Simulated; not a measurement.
# B20 (FeSi-type) RuSi

Calculation: LDA (PAW).

Settings: plane-wave cutoff 520 eV, 8×8×8 k mesh, Fermi–Dirac smearing 0.01 eV, no spin polarisation, scalar-relativistic PAW data made under PBE.

Cell (relaxed at this level):

```
RuSi
1.0
    4.66374     0.00000     0.00000
    0.00000     4.66374     0.00000
    0.00000     0.00000     4.66374
Si Ru
4 4
Cartesian
  0.75529   1.57658   3.08716
  3.08716   0.75529   1.57658
  3.90845   3.90845   3.90845
  1.57658   3.08716   0.75529
  4.05391   2.94170   1.72204
  1.72204   4.05391   2.94170
  0.60983   0.60983   0.60983
  2.94170   1.72204   4.05391
```

```yaml
band_gap: 0.22 eV
smallest_direct_gap_on_the_k_points_sampled: 0.34 eV
direct gap at Γ: 1.39 eV
```

Measured, for comparison: band gap 0.28 ± 0.03 eV (temperature not stated, no zero-point or thermal correction, resistivity; middle of the range; as tabulated in Tomczak (2018), arXiv:1802.07220).

Spin–orbit coupling is not included.

Computed values are for the static lattice.

Computing time: about 3.0 core-minutes (a rough figure).
